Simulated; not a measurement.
**CHBSi (triplet): inputs that go wrong**

3 inputs are run for CHBSi (triplet) as typed; the log has to tell whether the result can be used and what must change.

The runs use an electronic-structure code, Gaussian basis; the settings change from run to run.

18 further runs of the same task are left out: 5 that didn't finish, 13 set aside as unsound or not needed.

### 1 The geometry

The geometry is a PBE0/def2-TZVP stationary point (not a proven minimum).

4 atoms, charge 0, spin multiplicity 3.

Atoms are counted from 1 here; the program's logs count them from 0.

Bond lengths: C1–B2 1.396 Å, B2–Si3 1.912 Å, Si3–H4 1.520 Å. Angles: C1–B2–Si3 172.2°, B2–Si3–H4 92.7°.

### 2 Attempt 1

Contents of in.yaml:

```yaml
crystal:
  periodic: [false, false, false]
  atoms:
    - {symbol: C, position_ang: [0.000000, 0.013962, 2.143144]}
    - {symbol: B, position_ang: [0.000000, 0.080821, 0.748773]}
    - {symbol: Si, position_ang: [0.000000, -0.087981, -1.155894]}
    - {symbol: H, position_ang: [0.000000, 1.418282, -1.360996]}
basis:
  gaussian: {orbitals: cc-pVDZ}
magnetization: {spin_polarized: false, initial_magnetization: 2}
correlation: {method: fic_mrcisd_q, electrons: outside_noble_gas, active_space: {window: {electrons: 4, orbitals: 4}, states: [{multiplicity: 3, irrep: Sigma, weights: [1]}]}}
scf: {lower_state_search: off}
```

The run is started by

```
dft run in.yaml --threads 1 --pin off --events-out ev --progress --plain --max-ram 2393MiB
```

What it wrote:

```text
Functional definition: HF
  name "HF"
  cite "Fock, Z. Phys. 61, 126 (1930) doi:10.1007/BF01340294"
  parent pbe
  exchange = exact_x
  correlation = 0
these checks for a lower state are left out or cut short: stability, starts, cluster_reference, orbital_swaps, neighbouring_geometries, increment
the irreps are read with x along [0.000, 1.000, 0.000], y along [0.000, 0.000, 1.000] and z along [1.000, 0.000, 0.000] of the geometry given
949 factors; integrals over basis functions are off by at most 2.2e-7 eV
mean field evaluation 1: about -9569.1107 eV, gradient 2.1e1 eV
mean field evaluation 2: about -9569.1140 eV, gradient 2.1e1 eV
mean field evaluation 4: about -9572.0700 eV, gradient 4.0e0 eV
mean field evaluation 8: about -9573.6141 eV, gradient 7.9e-1 eV
mean field evaluation 16: about -9573.6215 eV, gradient 2.3e-6 eV
mean field -9573.62150368 eV, -351.8241010264 hartree, gradient 2.3e-6 eV, S^2 2.000000; 0 other end points of the search recorded, 0 dependent functions left out
reference -9573.62150368 eV, -351.8241010264 hartree; 14, 12 occupied and 37, 39 virtual orbitals, 949 factors
Error: the irrep Sigma is not accepted for these orbitals, which take A', A'', or 1 to 2
```

It took 0.45 s on 1 thread of Arm Neoverse V2, shared host.

Diagnosis: The run stopped with an error. The symmetry label isn't in the molecule's group. Cure: name an irrep that the log lists.

### 3 Attempt 2

Contents of in.yaml:

```yaml
crystal:
  periodic: [false, false, false]
  atoms:
    - {symbol: C, position_ang: [0.000000, 0.013962, 2.143144]}
    - {symbol: B, position_ang: [0.000000, 0.080821, 0.748773]}
    - {symbol: Si, position_ang: [0.000000, -0.087981, -1.155894]}
    - {symbol: H, position_ang: [0.000000, 1.418282, -1.360996]}
basis:
  gaussian: {orbitals: cc-pVDZ}
magnetization: {spin_polarized: false, initial_magnetization: 2}
correlation: {active_space: {window: {electrons: 2, orbitals: 1}}}
scf: {lower_state_search: off}
```

The command is unchanged.

What it wrote:

```text
Functional definition: HF
  name "HF"
  cite "Fock, Z. Phys. 61, 126 (1930) doi:10.1007/BF01340294"
  parent pbe
  exchange = exact_x
  correlation = 0
these checks for a lower state are left out or cut short: stability, starts, cluster_reference, orbital_swaps, neighbouring_geometries, increment
494 factors; integrals over basis functions are off by at most 1.3e-3 eV
mean field evaluation 1: about -9569.1108 eV, gradient 2.1e1 eV
mean field evaluation 2: about -9569.1141 eV, gradient 2.1e1 eV
mean field evaluation 4: about -9572.0700 eV, gradient 4.0e0 eV
mean field evaluation 8: about -9573.6140 eV, gradient 7.9e-1 eV
mean field evaluation 16: about -9573.6215 eV, gradient 2.3e-6 eV
mean field -9573.62147446 eV, -351.8240999529 hartree, gradient 2.3e-6 eV, S^2 2.000000; 0 other end points of the search recorded, 0 dependent functions left out
reference -9573.62147446 eV, -351.8240999529 hartree; 14, 12 occupied and 37, 39 virtual orbitals, 494 factors
Error: 2 electrons in 1 orbitals form no window around the highest filled level of the reference
```

It took 0.24 s on 1 thread of Arm Neoverse V2, shared host.

**Diagnosis.** The run stopped with an error. The active window can't be built from these electrons and orbitals. Fix: choose counts that fit the spin, the electrons and the basis.

### 4 Attempt 3

Contents of in.yaml:

```yaml
crystal:
  periodic: [false, false, false]
  atoms:
    - {symbol: C, position_ang: [0.000000, 0.013962, 2.143144]}
    - {symbol: B, position_ang: [0.000000, 0.080821, 0.748773]}
    - {symbol: Si, position_ang: [0.000000, -0.087981, -1.155894]}
    - {symbol: H, position_ang: [0.000000, 1.418282, -1.360996]}
basis:
  gaussian: {orbitals: cc-pVDZ}
magnetization: {spin_polarized: false, initial_magnetization: 2}
correlation: {method: caspt2, electrons: valence}
output: {forces: true}
```

The command is unchanged.

What it wrote:

```text
Error: YAML parse error: error: line 11 column 23: unknown variant `caspt2`, expected one of mp2, rpa, ccsd, ccsd_t, bccd, bccd_t, ccsdt, ccsdt_q, ccsdt_q_b, ccsdtq, fci, sc_nevpt2, fic_nevpt4_sd, fic_mrcisd_q, fic_mrcisd_q_relaxed
  --> <input>:11:23
   |
 9 |   gaussian: {orbitals: cc-pVDZ}
10 | magnetization: {spin_polarized: false, initial_magnetization: 2}
11 | correlation: {method: caspt2, electrons: valence}
   |                       ^ unknown variant `caspt2`, expected one of mp2, rpa, ccsd, ccsd_t, bccd, bccd_t, ccsdt, ccsdt_q, ccsdt_q_b, ccsdtq, fci, sc_nevpt2, fic_nevpt4_sd, fic_mrcisd_q, fic_mrcisd_q_relaxed
12 | output: {forces: true}
   |
```

Wall time 0.03 s (1 thread of Arm Neoverse V2, shared host).

**Diagnosis.** The run was refused. The method's name isn't one that the program knows. Fix: name one from the list in the message.

### 5 How the runs ended

| attempt | level | ended | cause | time |
| --- | --- | --- | --- | --- |
| 1 | MRCISD+Q(4,4)/cc-pVDZ | stopped by an error | the symmetry label isn't in the molecule's group | 0.45 s |
| 2 | CASSCF(2,1)/cc-pVDZ | stopped by an error | the active window can't be built from these electrons and orbitals | 0.24 s |
| 3 | 'caspt2'/cc-pVDZ | refused | the method's name isn't one that the program knows | 0.03 s |

2 stopped by an error, 1 refused.
